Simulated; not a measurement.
# AlNH (quartet): correlated methods under varied settings at scale of all distances = 1.730, part 2 of 2

Gaussian basis; the settings change from run to run.

### Step 7. MRCISD+Q(9,6)/6-31G

The input, in.yaml:

```yaml
crystal:
  periodic: [false, false, false]
  atoms:
    - {symbol: Al, position_ang: [0.000000, -0.055165, 1.193609]}
    - {symbol: N, position_ang: [0.000000, 0.209112, -2.098320]}
    - {symbol: H, position_ang: [0.000000, -1.429195, -2.792685]}
basis:
  gaussian: {orbitals: 6-31G}
magnetization: {spin_polarized: false, initial_magnetization: 3}
correlation: {method: fic_mrcisd_q, electrons: outside_noble_gas, active_space: {window: {electrons: 9, orbitals: 6}}}
scf: {lower_state_search: light}
```

Started as:

```console
> dft run in.yaml --threads 1 --pin off --events-out ev --progress --plain --max-ram 2393MiB
```

Log:

```text
Functional definition: HF
  name "HF"
  cite "Fock, Z. Phys. 61, 126 (1930) doi:10.1007/BF01340294"
  parent pbe
  exchange = exact_x
  correlation = 0
302 factors; integrals over basis functions are off by at most 2.5e-4 eV
mean field evaluation 1: about -8070.4170 eV, gradient 1.1e1 eV
mean field evaluation 2: about -8070.4505 eV, gradient 1.1e1 eV
mean field evaluation 4: about -8071.8573 eV, gradient 8.8e0 eV
mean field evaluation 8: about -8072.7976 eV, gradient 1.2e0 eV
mean field evaluation 16: about -8072.8252 eV, gradient 1.7e-5 eV
mean field evaluation 32: about -8072.8221 eV, gradient 3.4e-5 eV
mean field evaluation 64: about -8072.8221 eV, gradient 3.2e-6 eV
mean field evaluation 96: about -8070.8545 eV, gradient 1.8e-4 eV
mean field evaluation 128: about -8072.7524 eV, gradient 3.2e0 eV
mean field evaluation 160: about -8072.8282 eV, gradient 1.9e-1 eV
mean field evaluation 192: about -8072.8221 eV, gradient 2.1e-6 eV
mean field evaluation 224: about -8068.2354 eV, gradient 1.8e1 eV
mean field evaluation 256: about -8072.1196 eV, gradient 6.4e0 eV
mean field evaluation 288: about -8072.6105 eV, gradient 1.9e-1 eV
mean field evaluation 320: about -8072.8253 eV, gradient 8.8e-3 eV
mean field -8072.82524972 eV, -296.6708559697 hartree, gradient 2.0e-6 eV, S^2 3.750000; 17 other end points of the search recorded, 0 dependent functions left out
reference -8072.82524972 eV, -296.6708559697 hartree; 12, 9 occupied and 12, 15 virtual orbitals, 302 factors
state -8072.82625627 eV, -296.6708929596 hartree
contracted CI cycle   1: correlation 0.00000000 eV, 0.0000000000 hartree, residual 1.19e1 eV
contracted CI cycle   2: correlation -3.26721627 eV, -0.1200679833 hartree, residual 3.56e0 eV
contracted CI cycle   3: correlation -3.65447535 eV, -0.1342994921 hartree, residual 1.77e0 eV
contracted CI cycle   4: correlation -3.73909425 eV, -0.1374091792 hartree, residual 8.12e-1 eV
contracted CI cycle   5: correlation -3.75906177 eV, -0.1381429722 hartree, residual 2.77e-1 eV
contracted CI cycle   6: correlation -3.76135285 eV, -0.1382271677 hartree, residual 8.21e-2 eV
contracted CI cycle   7: correlation -3.76155620 eV, -0.1382346406 hartree, residual 2.70e-2 eV
contracted CI cycle   8: correlation -3.76157894 eV, -0.1382354763 hartree, residual 8.34e-3 eV
contracted CI cycle   9: correlation -3.76158113 eV, -0.1382355568 hartree, residual 3.66e-3 eV
contracted CI cycle  10: correlation -3.76158152 eV, -0.1382355711 hartree, residual 1.74e-3 eV
contracted CI cycle  11: correlation -3.76158160 eV, -0.1382355741 hartree, residual 6.10e-4 eV
contracted CI cycle  12: correlation -3.76158161 eV, -0.1382355745 hartree, residual 2.08e-4 eV
contracted CI cycle  13: correlation -3.76158161 eV, -0.1382355745 hartree, residual 1.06e-4 eV
state -8072.82625627 eV, -296.6708929596 hartree; corrected -8077.35164494 eV, -296.8371979258 hartree
Total energy: -8077.35164494 eV, -296.8371979258 hartree
```

Run time: 1.6 s. Hardware: 1 thread of Arm Neoverse V2, shared host.

From the report: 8 determinants; active occupations 2.00, 2.00, 2.00, 1.00, 1.00, 1.00.

### Step 8. NEVPT4(SD)(3,4)/6-31G

in.yaml, as its differences from that of step 7:

```diff
@@ -9,3 +9,2 @@
 magnetization: {spin_polarized: false, initial_magnetization: 3}
-correlation: {method: fic_mrcisd_q, electrons: outside_noble_gas, active_space: {window: {electrons: 9, orbitals: 6}}}
-scf: {lower_state_search: light}
+correlation: {method: fic_nevpt4_sd, electrons: outside_noble_gas, active_space: {window: {electrons: 3, orbitals: 4}}}
```

Same command.

Log:

```text
Functional definition: HF
  name "HF"
  cite "Fock, Z. Phys. 61, 126 (1930) doi:10.1007/BF01340294"
  parent pbe
  exchange = exact_x
  correlation = 0
302 factors; integrals over basis functions are off by at most 2.5e-4 eV
mean field evaluation 1: about -8070.4170 eV, gradient 1.1e1 eV
mean field evaluation 2: about -8070.4505 eV, gradient 1.1e1 eV
mean field evaluation 4: about -8071.8573 eV, gradient 8.8e0 eV
mean field evaluation 8: about -8072.7976 eV, gradient 1.2e0 eV
mean field evaluation 16: about -8072.8252 eV, gradient 1.7e-5 eV
mean field evaluation 32: about -8072.8221 eV, gradient 3.4e-5 eV
mean field evaluation 64: about -8072.8221 eV, gradient 3.2e-6 eV
mean field evaluation 96: about -8070.8545 eV, gradient 1.8e-4 eV
mean field evaluation 128: about -8072.7524 eV, gradient 3.2e0 eV
mean field evaluation 160: about -8072.8282 eV, gradient 1.9e-1 eV
mean field evaluation 192: about -8072.8221 eV, gradient 2.1e-6 eV
mean field evaluation 224: about -8068.2354 eV, gradient 1.8e1 eV
mean field evaluation 256: about -8072.1196 eV, gradient 6.4e0 eV
mean field evaluation 288: about -8072.6105 eV, gradient 1.9e-1 eV
mean field evaluation 320: about -8072.8253 eV, gradient 8.8e-3 eV
mean field -8072.82524972 eV, -296.6708559697 hartree, gradient 2.0e-6 eV, S^2 3.750000; 17 other end points of the search recorded, 0 dependent functions left out
reference -8072.82524972 eV, -296.6708559697 hartree; 12, 9 occupied and 12, 15 virtual orbitals, 302 factors
state -8072.82524972 eV, -296.6708559697 hartree
state -8072.82524972 eV, -296.6708559697 hartree; corrected -8076.70222995 eV, -296.8133323652 hartree
WARN: 1 active orbitals are nearly empty or full. The corrections depend on them more than the energy does, and are more stable in an active space without them
Total energy: -8076.70222995 eV, -296.8133323652 hartree
```

Wall time 2 s (1 thread of Arm Neoverse V2, shared host).

From the report: 2 determinants; active occupations 1.00, 1.00, 1.00, 0.00. The report marks this result as in doubt.

### Step 9. CCSD on UHF/6-31G

The input, in.yaml:

```yaml
crystal:
  periodic: [false, false, false]
  atoms:
    - {symbol: Al, position_ang: [0.000000, -0.055165, 1.193609]}
    - {symbol: N, position_ang: [0.000000, 0.209112, -2.098320]}
    - {symbol: H, position_ang: [0.000000, -1.429195, -2.792685]}
basis:
  gaussian: {orbitals: 6-31G}
magnetization: {spin_polarized: true, initial_magnetization: 3}
correlation: {method: ccsd, electrons: all}
```

Same command.

Log:

```text
Functional definition: HF
  name "HF"
  cite "Fock, Z. Phys. 61, 126 (1930) doi:10.1007/BF01340294"
  parent pbe
  exchange = exact_x
  correlation = 0
302 factors; integrals over basis functions are off by at most 2.5e-4 eV
mean field evaluation 1: about -8070.4798 eV, gradient 9.6e0 eV
mean field evaluation 2: about -8070.5238 eV, gradient 9.6e0 eV
mean field evaluation 4: about -8071.9431 eV, gradient 1.3e0 eV
mean field evaluation 8: about -8071.9681 eV, gradient 3.2e-1 eV
mean field evaluation 16: about -8073.5840 eV, gradient 1.2e-1 eV
mean field evaluation 32: about -8074.6512 eV, gradient 4.9e-6 eV
mean field evaluation 64: about -8071.9840 eV, gradient 7.9e-4 eV
mean field evaluation 96: about -8064.0592 eV, gradient 2.4e1 eV
mean field evaluation 128: about -8073.5806 eV, gradient 8.6e-2 eV
mean field evaluation 160: about -8074.6505 eV, gradient 2.6e-1 eV
mean field evaluation 192: about -8073.5841 eV, gradient 2.0e-2 eV
mean field evaluation 224: about -8074.6512 eV, gradient 7.5e-4 eV
mean field evaluation 256: about -8074.6510 eV, gradient 1.1e-1 eV
mean field evaluation 288: about -8072.6925 eV, gradient 6.1e0 eV
mean field evaluation 320: about -8071.1604 eV, gradient 7.5e-1 eV
mean field evaluation 352: about -8071.3644 eV, gradient 1.2e1 eV
mean field evaluation 384: about -8074.6488 eV, gradient 2.7e-1 eV
mean field evaluation 416: about -8074.3648 eV, gradient 2.7e-4 eV
mean field evaluation 448: about -8073.5836 eV, gradient 3.4e-2 eV
mean field evaluation 480: about -8073.5632 eV, gradient 7.7e-1 eV
mean field evaluation 512: about -8073.5612 eV, gradient 5.6e-3 eV
mean field evaluation 544: about -8071.5165 eV, gradient 4.3e-3 eV
mean field evaluation 576: about -8071.1623 eV, gradient 3.4e-2 eV
mean field evaluation 608: about -8071.3571 eV, gradient 9.7e-3 eV
mean field evaluation 640: about -8071.4745 eV, gradient 8.4e-2 eV
mean field evaluation 672: about -8071.9352 eV, gradient 3.2e0 eV
mean field evaluation 704: about -8074.6512 eV, gradient 3.0e-2 eV
mean field evaluation 736: about -8073.5569 eV, gradient 6.6e-1 eV
mean field evaluation 768: about -8074.3648 eV, gradient 2.3e-3 eV
mean field evaluation 800: about -8071.4741 eV, gradient 3.0e-1 eV
mean field evaluation 832: about -8071.1616 eV, gradient 7.3e-2 eV
mean field evaluation 864: about -8071.4730 eV, gradient 3.8e-4 eV
mean field evaluation 896: about -8073.5613 eV, gradient 3.7e-2 eV
mean field evaluation 928: about -8071.5833 eV, gradient 9.3e-2 eV
mean field evaluation 960: about -8070.9824 eV, gradient 7.8e-3 eV
mean field evaluation 992: about -8069.5764 eV, gradient 9.0e-2 eV
mean field evaluation 1024: about -8069.5581 eV, gradient 7.3e-2 eV
mean field evaluation 1056: about -8069.6279 eV, gradient 1.2e0 eV
mean field evaluation 1088: about -8069.7750 eV, gradient 1.2e-1 eV
mean field evaluation 1120: about -8070.9093 eV, gradient 1.8e-2 eV
mean field evaluation 1152: about -8069.5721 eV, gradient 5.5e-3 eV
mean field evaluation 1184: about -8069.2536 eV, gradient 5.0e-2 eV
mean field evaluation 1216: about -8074.6510 eV, gradient 7.2e-2 eV
mean field evaluation 1248: about -8073.2846 eV, gradient 4.2e0 eV
mean field evaluation 1280: about -8073.5635 eV, gradient 1.7e-2 eV
mean field evaluation 1312: about -8073.5816 eV, gradient 2.5e-2 eV
mean field evaluation 1344: about -8073.5806 eV, gradient 2.3e-1 eV
mean field evaluation 1376: about -8073.5028 eV, gradient 6.1e-1 eV
mean field -8074.65124364 eV, -296.7379600087 hartree, gradient 2.8e-6 eV, S^2 4.513152; 32 other end points of the search recorded, 0 dependent functions left out
determinant -8074.65124364 eV, -296.7379600087 hartree, with singles and doubles -8077.01866933 eV, -296.8249612978 hartree
determinant -8074.65123412 eV, -296.7379596589 hartree, with singles and doubles -8077.01726092 eV, -296.8249095399 hartree
determinant -8074.36481310 eV, -296.7274338805 hartree, with singles and doubles -8076.74487734 eV, -296.8148996278 hartree
determinant -8073.58416009 eV, -296.6987454115 hartree, with singles and doubles -8075.51725486 eV, -296.7697853339 hartree
determinant -8073.57716701 eV, -296.6984884203 hartree, with singles and doubles -8075.46120976 eV, -296.7677257146 hartree
determinant -8073.56122030 eV, -296.6979023899 hartree, with singles and doubles -8075.53897029 eV, -296.7705833611 hartree
determinant -8073.08674219 eV, -296.6804656407 hartree, with singles and doubles -8076.87050844 eV, -296.8195164857 hartree
determinant -8071.98404775 eV, -296.6399423675 hartree, with singles and doubles -8075.95681702 eV, -296.7859389455 hartree
determinant -8071.59833392 eV, -296.6257676456 hartree, with singles and doubles -8074.41560109 eV, -296.7293003046 hartree
determinant -8071.51647505 eV, -296.6227593877 hartree, with singles and doubles -8073.76388565 eV, -296.7053502040 hartree
determinant -8071.47568340 eV, -296.6212603223 hartree, with singles and doubles -8073.09732364 eV, -296.6808545020 hartree
determinant -8071.47304232 eV, -296.6211632644 hartree, with singles and doubles -8073.14871176 eV, -296.6827429804 hartree
determinant -8071.46140360 eV, -296.6207355491 hartree, with singles and doubles -8073.25928032 eV, -296.6868063001 hartree
determinant -8071.35712009 eV, -296.6169032011 hartree, with singles and doubles -8074.82367490 eV, -296.7442967404 hartree
determinant -8071.16154858 eV, -296.6097160804 hartree, with singles and doubles -8072.75613713 eV, -296.6683161290 hartree
determinant -8074.65124364 eV, -296.7379600087 hartree, with singles and doubles -8077.10119522 eV, -296.8279940687 hartree
determinant -8074.65123412 eV, -296.7379596589 hartree, with singles and doubles -8077.10198996 eV, -296.8280232748 hartree
determinant -8074.36481310 eV, -296.7274338805 hartree, with singles and doubles -8076.83288725 eV, -296.8181339326 hartree
determinant -8073.08674219 eV, -296.6804656407 hartree, with singles and doubles -8077.04602420 eV, -296.8259665709 hartree
determinant -8072.78895221 eV, -296.6695220609 hartree, with singles and doubles -8077.05294159 eV, -296.8262207803 hartree
determinant -8072.78895221 eV, -296.6695220609 hartree, with singles and doubles -8077.07203378 eV, -296.8269224053 hartree
reference -8074.65124364 eV, -296.7379600087 hartree; 12, 9 occupied and 12, 15 virtual orbitals, 302 factors
second order -1.48876175 eV of doubles, -0.00000000 eV of singles
cycle   1  -2.44995264 eV  change   -1.1e-6 eV  update   4.1e-6
Total energy: -8077.10119628 eV, -296.8279941076 hartree
```

Run time: 6 s. Hardware: 1 thread of Arm Neoverse V2, shared host.

From the report: ⟨S²⟩ of the determinant 4.513 (pure quartet: 3.75); correlation -2.4500 eV; T1 0.042; largest double amplitude 0.23. The determinant is far from a pure spin state, so its energy mixes those of several spin states (harmless only where they are near-degenerate, as at dissociation).

### Step 10. CASSCF(7,5)/6-31G

in.yaml, as its differences from that of step 9:

```diff
@@ -8,3 +8,3 @@
   gaussian: {orbitals: 6-31G}
-magnetization: {spin_polarized: true, initial_magnetization: 3}
-correlation: {method: ccsd, electrons: all}
+magnetization: {spin_polarized: false, initial_magnetization: 3}
+correlation: {active_space: {window: {electrons: 7, orbitals: 5}}}
```

Same command.

Log:

```text
Functional definition: HF
  name "HF"
  cite "Fock, Z. Phys. 61, 126 (1930) doi:10.1007/BF01340294"
  parent pbe
  exchange = exact_x
  correlation = 0
302 factors; integrals over basis functions are off by at most 2.5e-4 eV
mean field evaluation 1: about -8070.4170 eV, gradient 1.1e1 eV
mean field evaluation 2: about -8070.4505 eV, gradient 1.1e1 eV
mean field evaluation 4: about -8071.8573 eV, gradient 8.8e0 eV
mean field evaluation 8: about -8072.7976 eV, gradient 1.2e0 eV
mean field evaluation 16: about -8072.8252 eV, gradient 1.7e-5 eV
mean field evaluation 32: about -8072.8221 eV, gradient 3.4e-5 eV
mean field evaluation 64: about -8072.8221 eV, gradient 3.2e-6 eV
mean field evaluation 96: about -8070.8545 eV, gradient 1.8e-4 eV
mean field evaluation 128: about -8072.7524 eV, gradient 3.2e0 eV
mean field evaluation 160: about -8072.8282 eV, gradient 1.9e-1 eV
mean field evaluation 192: about -8072.8221 eV, gradient 2.1e-6 eV
mean field evaluation 224: about -8068.2354 eV, gradient 1.8e1 eV
mean field evaluation 256: about -8072.1196 eV, gradient 6.4e0 eV
mean field evaluation 288: about -8072.6105 eV, gradient 1.9e-1 eV
mean field evaluation 320: about -8072.8253 eV, gradient 8.8e-3 eV
mean field -8072.82524972 eV, -296.6708559697 hartree, gradient 2.0e-6 eV, S^2 3.750000; 17 other end points of the search recorded, 0 dependent functions left out
reference -8072.82524972 eV, -296.6708559697 hartree; 12, 9 occupied and 12, 15 virtual orbitals, 302 factors
state -8072.82625674 eV, -296.6708929768 hartree
Total energy: -8072.82625674 eV, -296.6708929768 hartree
```

It took 1.9 s on 1 thread of Arm Neoverse V2, shared host.

From the report: 10 determinants; active occupations 2.00, 2.00, 1.00, 1.00, 1.00.

### Step 11. All runs side by side

Where basis and cores are those of an earlier FCI/6-31G run (-8077.0750 eV), and the state is the same kind, the miss against it is given. † marks a result that the program doubts.

```csv
level,correlated,functions,energy (eV),from FCI (meV),time
CCSD on UHF/6-31G,outside noble gas,24,-8076.9945,80.5,2.9 s
"NEVPT2(7,5)/6-31G (mean of several states) †",valence,24,-8073.7642,,1.8 s
CCSDT on ROHF/6-31G,outside noble gas,24,-8077.0646,10.4,0.96 s
"NEVPT4(SD)(3,5)/6-31G",outside noble gas,24,-8076.7219,353.1,2.1 s
MP2 on ROHF/6-31G,all,24,-8075.6839,,0.78 s
"MRCISD+Q(9,6)/6-31G",outside noble gas,24,-8077.3516,-276.7,1.6 s
"NEVPT4(SD)(3,4)/6-31G †",outside noble gas,24,-8076.7022,372.7,2 s
CCSD on UHF/6-31G,all,24,-8077.1012,,6 s
"CASSCF(7,5)/6-31G",,24,-8072.8263,4248.7,1.9 s
```

### Step 12. Outcome

What follows sums up all 2 parts.

```
quantity                      value
    runs                          9
quickest  MP2 on ROHF/6-31G, 0.78 s
 slowest     CCSD on UHF/6-31G, 6 s
```

What this shows: Total energies in different bases, with other cores or another treatment of relativity can't be set against each other. CCSD on UHF/6-31G took 8 times as long as MP2 on ROHF/6-31G; the jobs differ in more than the method. Among the correlated runs with a miss given, it spans -277 to +373 meV. Hartree-Fock, CASSCF and CASCI lack dynamic correlation by design.
